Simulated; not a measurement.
WS₂ in space group P6_3/mmc (No. 194; W on 2c, S on 4f) is relaxed with r²SCAN+D4 (plane waves, PAW). What lattice parameters of the conventional cell result?

a = 3.172 Å, c = 12.552 Å.

Give the free coordinates with the occupied sites.

In one choice of origin and axes:

| atom | site | symmetry | x | y | z |
|---|---|---|---|---|---|
| W | 2c | -6m2 | 0.3333 | 0.6667 | 0.2500 |
| S | 4f | 3m. | 0.6667 | 0.3333 | 0.1257 |

Is it a metal or does it have a gap at this level?

A gap of 1.18 eV, indirect.

Measured, for comparison: gap (eV) 1.35 [bulk 2H; room temperature; as given in Carlos M. O. Bastos, Rafael Besse, Juarez L. F. Da Silva et al., Physical Review Materials (2019), arXiv:1903.08112] against 1.18; a (Å) 3.153 [room temperature; 300 K; as given in arXiv:1605.07067] against 3.172; c (Å) 12.323 [room temperature; 300 K; as given in arXiv:1605.07067] against 12.552. The calculation is for a static lattice.

The r²SCAN+D4 relaxation kept the symmetry of its start; of distortions, only those at the zone centre were tested. The run is not spin-polarised. Scalar-relativistic: spin–orbit coupling is off unless named, which matters more the heavier the elements.

Potentials: the later of the program's two PAW sets.
